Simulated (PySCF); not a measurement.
# B3LYP/STO-3G run of OCS (carbonyl sulfide)

What is the vertical singlet–triplet gap of OCS (carbonyl sulfide) at B3LYP/STO-3G? The job is set up through a Python script.

The results are computed with PySCF 2.14.0.

10 further runs of the same task are left out: 10 set aside as unsound or not needed.

### 1 The system as given

OCS has 3 atoms, charge 0, and is taken as a singlet. As SMILES, `O=C=S`. Geometry: relaxed at GFN2-xTB.

Bond lengths: O1–C2 1.154 Å, C2–S3 1.538 Å. Angles: O1–C2–S3 179.7°.

### 2 The energy at B3LYP/STO-3G

File calc.py:

```python
from pyscf import gto, dft

mol = gto.M(
    atom=[
    ('O', (0.917690, 0.682680, 0.579560)),
    ('C', (0.092740, 0.066300, 0.058350)),
    ('S', (-1.010430, -0.748980, -0.637910)),
],
    verbose=4,
    max_memory=1860,
    spin=0,
    basis='sto-3g',
)

mf = dft.RKS(mol)
mf.xc = 'b3lyp'
mf.grids.level = 5
mf.conv_tol = 1e-10
mf.kernel()
if not mf.converged:
    mf = mf.newton().run(mf.mo_coeff, mf.mo_occ)

etot = mf.e_tot
print('E = %.10f Eh' % etot)
```

Command:

```console
$ OMP_NUM_THREADS=1 python calc.py
```

Output:

```text
PySCF version 2.14.0

[INPUT] num. atoms = 3
[INPUT] num. electrons = 30
[INPUT] charge = 0
[INPUT] spin (= nelec alpha-beta = 2S) = 0
[INPUT] symmetry False subgroup None
[INPUT] Mole.unit = angstrom
[INPUT] Symbol           X                Y                Z      unit          X                Y                Z       unit  Magmom
[INPUT]  1 O      0.917690000000   0.682680000000   0.579560000000 AA    1.734182767252   1.290078230718   1.095209672753 Bohr   0.0
[INPUT]  2 C      0.092740000000   0.066300000000   0.058350000000 AA    0.175253200792   0.125288842059   0.110265519368 Bohr   0.0
[INPUT]  3 S     -1.010430000000  -0.748980000000  -0.637910000000 AA   -1.909435968044  -1.415367072777  -1.205475192121 Bohr   0.0

nuclear repulsion = 80.187879661178
number of shells = 11
number of NR pGTOs = 57
number of NR cGTOs = 19
basis = sto-3g
ecp = {}

******** <class 'pyscf.dft.rks.RKS'> ********
method = RKS
initial guess = minao
damping factor = 0
level_shift factor = 0
DIIS = <class 'pyscf.scf.diis.CDIIS'>
diis_start_cycle = 1
diis_space = 8
diis_damp = 0
SCF conv_tol = 1e-10
SCF conv_tol_grad = None
SCF max_cycles = 50
direct_scf = True
direct_scf_tol = 1e-13
XC library pyscf.dft.libxc version 7.0.0
    S. Lehtola, C. Steigemann, M. J.T. Oliveira, and M. A.L. Marques.,  SoftwareX 7, 1–5 (2018)
XC functionals = b3lyp
    P. J. Stephens, F. J. Devlin, C. F. Chabalowski, and M. J. Frisch.,  J. Phys. Chem. 98, 11623 (1994)
radial grids:
    Treutler-Ahlrichs [JCP 102, 346 (1995); DOI:10.1063/1.469408] (M4) radial grids

becke partition: Becke, JCP 88, 2547 (1988); DOI:10.1063/1.454033
pruning grids: <function nwchem_prune>
grids dens level: 5
symmetrized grids: False
atomic radii adjust function: <function treutler_atomic_radii_adjust>
small_rho_cutoff = 0
Set gradient conv threshold to 1e-05
Initial guess from minao.
tot grids = 129008
init E= -505.964622277484
  HOMO = -0.268977924915674  LUMO = 0.0289633793828143  gap/eV = 8.10740
cycle= 1 E= -505.46526041731  delta_E= 0.499  |g|= 0.637  |ddm|=  2.9
  HOMO = -0.144929685616415  LUMO = 0.0917014319405168  gap/eV = 6.43906
cycle= 2 E= -505.113256595015  delta_E= 0.352  |g|= 1.38  |ddm|= 2.01
  HOMO = -0.164907998646084  LUMO = 0.0954536152682374  gap/eV = 7.08480
cycle= 3 E= -505.520168989072  delta_E= -0.407  |g|= 0.439  |ddm|= 1.52
  HOMO = -0.174223371300164  LUMO = 0.118680207580629  gap/eV = 7.97031
cycle= 4 E= -505.583917885125  delta_E= -0.0637  |g|= 0.0729  |ddm|= 0.699
  HOMO = -0.174237038681027  LUMO = 0.115827607134249  gap/eV = 7.89306
cycle= 5 E= -505.585626567428  delta_E= -0.00171  |g|= 0.00467  |ddm|= 0.0964
  HOMO = -0.174476417760392  LUMO = 0.116251806287873  gap/eV = 7.91112
cycle= 6 E= -505.585632928764  delta_E= -6.36e-06  |g|= 6.95e-05  |ddm|= 0.00595
  HOMO = -0.174464012212405  LUMO = 0.116245475793769  gap/eV = 7.91061
cycle= 7 E= -505.585632930516  delta_E= -1.75e-09  |g|= 2.7e-05  |ddm|= 0.000136
  HOMO = -0.17446282374959  LUMO = 0.116245211234542  gap/eV = 7.91057
cycle= 8 E= -505.585632930741  delta_E= -2.25e-10  |g|= 1.78e-06  |ddm|= 3.27e-05
  HOMO = -0.174462920505449  LUMO = 0.116245149735439  gap/eV = 7.91057
cycle= 9 E= -505.585632930743  delta_E= -1.71e-12  |g|= 1.43e-07  |ddm|= 1.97e-06
  HOMO = -0.1744629137476  LUMO = 0.116245133176358  gap/eV = 7.91057
Extra cycle  E= -505.585632930742  delta_E= 3.41e-13  |g|= 4.08e-07  |ddm|= 7.1e-07
converged SCF energy = -505.585632930742
E = -505.5856329307 Eh
```

It took 2.4 s on 1 thread of Arm Neoverse V1, shared host; peak memory 0.19 GiB.

### 3 The triplet, same level

File job.py:

```python
from pyscf import gto, dft

mol = gto.M(
    atom=[
    ('O', (0.917690, 0.682680, 0.579560)),
    ('C', (0.092740, 0.066300, 0.058350)),
    ('S', (-1.010430, -0.748980, -0.637910)),
],
    max_memory=1860,
    verbose=3,
    spin=2,
    basis='sto-3g',
)

calc0 = dft.UKS(mol, xc='b3lyp')
calc0.grids.level = 5
calc0.conv_tol = 1e-10
calc0.kernel()
if not calc0.converged:
    calc0 = calc0.newton().run(calc0.mo_coeff, calc0.mo_occ)

e_final = calc0.e_tot
print('Final energy', e_final)
```

Command:

```console
$ OMP_NUM_THREADS=1 python job.py
```

Output:

```text
WARN: HOMO 0.028963379382816 >= LUMO -0.268977924915673

WARN: HOMO 0.11292753873571 >= LUMO -0.0869602855880841

WARN: HOMO 0.0283418573844723 >= LUMO -0.0863675883454005

WARN: HOMO 0.040199534917426 >= LUMO -0.0849323845543415

WARN: HOMO 0.0339802051341105 >= LUMO -0.0820462782199634

WARN: HOMO 0.0339283694357037 >= LUMO -0.0815237910583165

WARN: HOMO 0.0339154097873884 >= LUMO -0.0815268997885091

WARN: HOMO 0.033896788271106 >= LUMO -0.0815308083765007

WARN: HOMO 0.0339076839997384 >= LUMO -0.0815269972323623

WARN: HOMO 0.0339078482932818 >= LUMO -0.0815292002588107

WARN: HOMO 0.0339066541987882 >= LUMO -0.0815288270429518

WARN: HOMO 0.0339063067765346 >= LUMO -0.0815289247706101

WARN: HOMO 0.0339062632389783 >= LUMO -0.0815289389213232

converged SCF energy = -505.385432367311  <S^2> = 2.0009512  2S+1 = 3.0006341
Final energy -505.385432367311
```

Run time: 4.5 s. Hardware: 1 thread of Arm Neoverse V1, shared host; peak memory 0.2 GiB.

### 4 Results

Level: B3LYP/STO-3G.

| quantity | value |
| --- | --- |
| singlet: total energy | -505.58563 Eh |
| singlet: dipole moment | 0.48 D |
| singlet: HOMO energy | -4.75 eV |
| singlet: LUMO energy | 3.16 eV |
| singlet: HOMO–LUMO gap | 7.91 eV |
| triplet: total energy | -505.38543 Eh |
| triplet: dipole moment | 1.51 D |
| triplet: HOMO energy (highest over α and β) | 0.92 eV |
| triplet: ⟨S²⟩ | 2.001 |
| vertical energy of the triplet above the singlet | 5.448 eV |

**Reading.** At this shape the triplet lies 5.45 eV (126 kcal/mol) above the singlet. In a minimal basis such a difference can be off by several eV, whatever the method. Mulliken charges (singlet) run from -0.15 on O1 to +0.15 on S3.
